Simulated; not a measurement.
# AlNH (quartet): one geometry, many settings

Aim: run AlNH (quartet) at one geometry under a spread of methods and options, and see what each costs and gives.

Computed with an electronic-structure code, Gaussian basis. Level: the settings change from run to run.

15 further runs of the same task are left out: 5 that didn't finish, 10 set aside as unsound or not needed.

## Step 1: The system

The geometry is a PBE0/def2-TZVP stationary point (not a proven minimum) of the parent state, kept for this charge and spin.

3 atoms, charge 0, spin multiplicity 4.

Atoms are counted from 1 here; the program's logs count them from 0.

Bond lengths: Al1–N2 1.733 Å, Al1–H3 1.580 Å. Angles: N2–Al1–H3 180.0°.

## Step 2: BCCD on UHF/6-31G

in.yaml

```yaml
crystal:
  periodic: [false, false, false]
  atoms:
    - {symbol: Al, position_ang: [0.000000, 0.000000, 0.050833]}
    - {symbol: N, position_ang: [0.000000, 0.000000, -1.681761]}
    - {symbol: H, position_ang: [0.000000, 0.000000, 1.630928]}
basis:
  gaussian: {orbitals: 6-31G}
magnetization: {spin_polarized: true, initial_magnetization: 3}
hamiltonian: {pseudopotentials: {relativity: scalar}}
correlation: {method: bccd, electrons: outside_noble_gas}
output: {forces: true}
```

Run with:

```
> dft run in.yaml --threads 1 --pin off --events-out ev --progress --plain --max-ram 2393MiB
```

What it wrote (excerpt; [...] marks lines left out):

```text
Functional definition: HF
  name "HF"
  cite "Fock, Z. Phys. 61, 126 (1930) doi:10.1007/BF01340294"
  parent pbe
[...]
302 factors; integrals over basis functions are off by at most 1.2e-4 eV
[...]
mean field -8085.60697099 eV, -297.1405755625 hartree, gradient 2.7e-6 eV, S^2 3.768701; 24 other end points of the search recorded, 0 dependent functions left out
determinant -8085.60697099 eV, -297.1405755625 hartree, with singles and doubles -8088.33188693 eV, -297.2407143763 hartree
determinant -8085.56866622 eV, -297.1391678882 hartree, with singles and doubles -8088.25452152 eV, -297.2378712500 hartree
determinant -8085.50933626 eV, -297.1369875524 hartree, with singles and doubles -8088.36428946 eV, -297.2419051474 hartree
determinant -8084.66978644 eV, -297.1061346655 hartree, with singles and doubles -8087.55492517 eV, -297.2121615582 hartree
determinant -8084.63158976 eV, -297.1047309634 hartree, with singles and doubles -8087.47484376 eV, -297.2092186209 hartree
determinant -8084.59543913 eV, -297.1034024524 hartree, with singles and doubles -8087.58925619 eV, -297.2134232000 hartree
determinant -8084.30470803 eV, -297.0927182814 hartree, with singles and doubles -8087.03105185 eV, -297.1929095691 hartree
determinant -8085.60697099 eV, -297.1405755625 hartree, with singles and doubles -8088.35639955 eV, -297.2416151985 hartree
determinant -8085.56866622 eV, -297.1391678882 hartree, with singles and doubles -8088.26031618 eV, -297.2380841999 hartree
determinant -8085.50933626 eV, -297.1369875524 hartree, with singles and doubles -8088.36559925 eV, -297.2419532813 hartree
6 core orbitals not correlated: weight in the atoms' cores, before any rotation towards them, 1.000 or more for the frozen orbitals, at most 0.000 for the correlated occupied ones
reference -8085.50933626 eV, -297.1369875524 hartree; 6, 3 occupied and 12, 15 virtual orbitals, 302 factors
second order -2.23455224 eV of doubles, -0.00000000 eV of singles
cycle   1  -2.84599311 eV  change    1.0e-2 eV  update   8.9e-3
[...]
cycle  12  -2.84200248 eV  change    5.6e-7 eV  update   1.1e-6
[...]
Total energy: -8088.35133874 eV, -297.2414292173 hartree
Relativity: scalar
Atom 0 at     0.000000     0.000000     0.050833 Å, force    -0.000000    -0.000000     4.913613 eV/Å
Atom 1 at     0.000000     0.000000    -1.681761 Å, force    -0.000000     0.000000    -6.793297 eV/Å
Atom 2 at     0.000000     0.000000     1.630928 Å, force     0.000000     0.000000     1.879684 eV/Å
Dipole moment:     0.000000     0.000000     0.374326 e Å
```

It took 3 s on 1 thread of Intel Xeon Platinum 8175M at 2.50GHz, shared host.

From the report: ⟨S²⟩ of the determinant 3.769 (pure quartet: 3.75); correlation -2.8420 eV; largest double amplitude 0.08.

## Step 3: CCSD on UHF/def2-SVPD

in.yaml

```yaml
crystal:
  periodic: [false, false, false]
  atoms:
    - {symbol: Al, position_ang: [0.000000, 0.000000, 0.050833]}
    - {symbol: N, position_ang: [0.000000, 0.000000, -1.681761]}
    - {symbol: H, position_ang: [0.000000, 0.000000, 1.630928]}
basis:
  gaussian: {orbitals: def2-SVPD}
magnetization: {spin_polarized: true, initial_magnetization: 3}
correlation: {method: ccsd, electrons: all, diis_vectors: 2}
```

Launched as before.

What it wrote (excerpt; [...] marks lines left out):

```text
Functional definition: HF
  name "HF"
  cite "Fock, Z. Phys. 61, 126 (1930) doi:10.1007/BF01340294"
  parent pbe
[...]
485 factors; integrals over basis functions are off by at most 8.7e-4 eV
[...]
mean field -8072.50886255 eV, -296.6592289556 hartree, gradient 8.3e-6 eV, S^2 3.770758; 21 other end points of the search recorded, 0 dependent functions left out
determinant -8072.50886255 eV, -296.6592289556 hartree, with singles and doubles -8077.79545258 eV, -296.8535075561 hartree
determinant -8072.44781726 eV, -296.6569855826 hartree, with singles and doubles -8077.86174767 eV, -296.8559438555 hartree
determinant -8072.29123153 eV, -296.6512311633 hartree, with singles and doubles -8077.51436695 eV, -296.8431778494 hartree
determinant -8071.48446355 eV, -296.6215829866 hartree, with singles and doubles -8076.88439489 eV, -296.8200268033 hartree
[...]
determinant -8071.29303960 eV, -296.6145482864 hartree, with singles and doubles -8076.63566532 eV, -296.8108861603 hartree
determinant -8071.00207037 eV, -296.6038553644 hartree, with singles and doubles -8076.32545756 eV, -296.7994862353 hartree
determinant -8069.26958127 eV, -296.5401875643 hartree, with singles and doubles -8074.44918069 eV, -296.7305343321 hartree
determinant -8072.50886255 eV, -296.6592289556 hartree, with singles and doubles -8077.85225612 eV, -296.8555950476 hartree
determinant -8072.44781726 eV, -296.6569855826 hartree, with singles and doubles -8077.86318174 eV, -296.8559965567 hartree
determinant -8072.29123153 eV, -296.6512311633 hartree, with singles and doubles -8077.53013077 eV, -296.8437571593 hartree
[...]
reference -8072.44781726 eV, -296.6569855826 hartree; 12, 9 occupied and 40, 43 virtual orbitals, 485 factors
second order -4.58465695 eV of doubles, -0.00000000 eV of singles
cycle   1  -5.41535702 eV  change    7.5e-6 eV  update   4.7e-6
Total energy: -8077.86317427 eV, -296.8559962823 hartree
```

It took 26 s on 1 thread of Intel Xeon Platinum 8175M at 2.50GHz, shared host.

From the report: ⟨S²⟩ of the determinant 3.769 (pure quartet: 3.75); correlation -5.4154 eV; T1 0.013; largest double amplitude 0.06.

## Step 4: BCCD on UHF/6-31G

Changes to in.yaml since step 3:

```diff
@@ -7,4 +7,6 @@
 basis:
-  gaussian: {orbitals: def2-SVPD}
+  gaussian: {orbitals: 6-31G}
 magnetization: {spin_polarized: true, initial_magnetization: 3}
-correlation: {method: ccsd, electrons: all, diis_vectors: 2}
+correlation: {method: bccd, electrons: all, diis_vectors: 4}
+scf: {lower_state_search: off}
+output: {forces: true}
```

Launched as before.

What it wrote (excerpt; [...] marks lines left out):

```text
Functional definition: HF
  name "HF"
  cite "Fock, Z. Phys. 61, 126 (1930) doi:10.1007/BF01340294"
  parent pbe
[...]
302 factors; integrals over basis functions are off by at most 1.2e-4 eV
[...]
mean field -8074.06377200 eV, -296.7163708240 hartree, gradient 2.4e-6 eV, S^2 3.767923; 2 other end points of the search recorded, 0 dependent functions left out
reference -8074.06377200 eV, -296.7163708240 hartree; 12, 9 occupied and 12, 15 virtual orbitals, 302 factors
second order -2.26700637 eV of doubles, -0.00000000 eV of singles
cycle   1  -2.61026635 eV  change   -3.4e-1 eV  update   6.5e-2
[...]
cycle  95  -2.85636735 eV  change   -2.7e-8 eV  update   9.1e-8
[...]
Total energy: -8076.92013935 eV, -296.8213403881 hartree
Atom 0 at     0.000000     0.000000     0.050833 Å, force     0.000089     0.000057     4.960265 eV/Å
Atom 1 at     0.000000     0.000000    -1.681761 Å, force    -0.000042    -0.000027    -6.829440 eV/Å
Atom 2 at     0.000000     0.000000     1.630928 Å, force    -0.000047    -0.000030     1.869174 eV/Å
Dipole moment:    -0.000019    -0.000012     0.375960 e Å
Checks for a lower state left out: starts, cluster_reference, orbital_swaps, neighbouring_geometries, increment
```

It took 6.5 s on 1 thread of Intel Xeon Platinum 8175M at 2.50GHz, shared host.

From the report: ⟨S²⟩ of the determinant 3.768 (pure quartet: 3.75); correlation -2.8564 eV; largest double amplitude 0.08.

## Step 5: NEVPT4(SD)(9,8)/6-31G

in.yaml

```yaml
crystal:
  periodic: [false, false, false]
  atoms:
    - {symbol: Al, position_ang: [0.000000, 0.000000, 0.050833]}
    - {symbol: N, position_ang: [0.000000, 0.000000, -1.681761]}
    - {symbol: H, position_ang: [0.000000, 0.000000, 1.630928]}
basis:
  gaussian: {orbitals: 6-31G}
magnetization: {spin_polarized: false, initial_magnetization: 3}
correlation: {method: fic_nevpt4_sd, electrons: outside_noble_gas, active_space: {window: {electrons: 9, orbitals: 8}, states: [{multiplicity: 4, weights: [0.5, 1, 1]}]}}
```

Launched as before.

What it wrote (excerpt; [...] marks lines left out):

```text
Functional definition: HF
  name "HF"
  cite "Fock, Z. Phys. 61, 126 (1930) doi:10.1007/BF01340294"
  parent pbe
[...]
501 factors; integrals over basis functions are off by at most 2.1e-7 eV
[...]
mean field -8073.97154190 eV, -296.7129814304 hartree, gradient 2.5e-6 eV, S^2 3.750000; 26 other end points of the search recorded, 0 dependent functions left out
reference -8073.87384884 eV, -296.7093912768 hartree; 12, 9 occupied and 12, 15 virtual orbitals, 501 factors
state -8074.42954729 eV, -296.7298128179 hartree
state -8074.42954728 eV, -296.7298128177 hartree
state -8074.29861782 eV, -296.7250012487 hartree
state -8074.42954729 eV, -296.7298128179 hartree; corrected -8076.74102729 eV, -296.8147581411 hartree
state -8074.42954728 eV, -296.7298128177 hartree; corrected -8076.74102728 eV, -296.8147581408 hartree
state -8074.29861782 eV, -296.7250012487 hartree; corrected -8076.81703480 eV, -296.8175513655 hartree
an earlier search ended where averaged states of different weights were degenerate, so these states were given the mean of their weights and the orbitals were optimised with it
Total energy: -8076.77143029 eV, -296.8158754308 hartree
```

Run time: 18 s. Hardware: 1 thread of Intel Xeon Platinum 8175M at 2.50GHz, shared host.

From the report: 392 determinants; active occupations (of the averaged states) 2.00, 1.98, 1.94, 1.02, 1.02, 0.44, 0.31, 0.31.

## Step 6: CCSDTQ on ROHF/STO-3G

in.yaml

```yaml
crystal:
  periodic: [false, false, false]
  atoms:
    - {symbol: Al, position_ang: [0.000000, 0.000000, 0.050833]}
    - {symbol: N, position_ang: [0.000000, 0.000000, -1.681761]}
    - {symbol: H, position_ang: [0.000000, 0.000000, 1.630928]}
basis:
  gaussian: {orbitals: STO-3G}
magnetization: {spin_polarized: false, initial_magnetization: 3}
correlation: {method: ccsdtq, electrons: outside_noble_gas, diis_vectors: 12}
output: {forces: true}
```

Launched as before.

What it wrote (excerpt; [...] marks lines left out):

```text
Functional definition: HF
  name "HF"
  cite "Fock, Z. Phys. 61, 126 (1930) doi:10.1007/BF01340294"
  parent pbe
[...]
241 factors; integrals over basis functions are off by at most 2.6e-8 eV
[...]
mean field -7975.75321821 eV, -293.1035246095 hartree, gradient 2.0e-6 eV, S^2 3.750000; 15 other end points of the search recorded, 0 dependent functions left out
[...]
determinant -7975.75321821 eV, -293.1035246095 hartree, with singles and doubles -7977.27079600 eV, -293.1592945646 hartree
determinant -7975.74074018 eV, -293.1030660503 hartree, with singles and doubles -7977.35692691 eV, -293.1624598172 hartree
determinant -7975.71446327 eV, -293.1021003918 hartree, with singles and doubles -7977.33253002 eV, -293.1615632481 hartree
determinant -7975.60264034 eV, -293.0979909747 hartree, with singles and doubles -7977.18686304 eV, -293.1562100851 hartree
[...]
determinant -7975.60264034 eV, -293.0979909747 hartree, with singles and doubles -7977.19742766 eV, -293.1565983278 hartree
[...]
6 core orbitals not correlated: weight in the atoms' cores, before any rotation towards them, 0.999 or more for the frozen orbitals, at most 0.000 for the correlated occupied ones
reference -7975.74074018 eV, -293.1030660503 hartree; 6, 3 occupied and 3, 6 virtual orbitals, 241 factors
second order -0.89551160 eV of doubles, -0.17447324 eV of singles
cycle   1  -1.35232303 eV  change   -2.8e-1 eV  update   7.2e-2
[...]
cycle  22  -1.68253428 eV  change    4.3e-8 eV  update   1.3e-7
[...]
Total energy: -7977.42327446 eV, -293.1648980446 hartree
Atom 0 at     0.000000     0.000000     0.050833 Å, force     0.000000     0.000000     5.320373 eV/Å
Atom 1 at     0.000000     0.000000    -1.681761 Å, force    -0.000000    -0.000000    -7.717411 eV/Å
Atom 2 at     0.000000     0.000000     1.630928 Å, force    -0.000000    -0.000000     2.397039 eV/Å
Dipole moment:    -0.000000    -0.000000     0.048095 e Å
```

It took 53 s on 1 thread of Intel Xeon Platinum 8175M at 2.50GHz, shared host; peak memory 0.28 GiB.

From the report: correlation -1.6825 eV; T1 0.028; largest double amplitude 0.11.

## Step 7: All runs side by side

| level | correlated | functions | energy (eV) | time |
| --- | --- | --- | --- | --- |
| BCCD on UHF/6-31G (relativity set) | outside noble gas | 24 | -8088.3513 | 3 s |
| CCSD on UHF/def2-SVPD | all | 52 | -8077.8632 | 26 s |
| BCCD on UHF/6-31G | all | 24 | -8076.9201 | 6.5 s |
| NEVPT4(SD)(9,8)/6-31G (mean of several states) | outside noble gas | 24 | -8076.7714 | 18 s |
| CCSDTQ on ROHF/STO-3G | outside noble gas | 15 | -7977.4233 | 53 s |

## Step 8: Summary of results

```
quantity                                    value
    runs                                        5
quickest  BCCD on UHF/6-31G (relativity set), 3 s
 slowest              CCSDTQ on ROHF/STO-3G, 53 s
```

In words: Total energies in different bases, with other cores or another treatment of relativity can't be set against each other. CCSDTQ on ROHF/STO-3G took 18 times as long as BCCD on UHF/6-31G (relativity set); the jobs differ in more than the method.
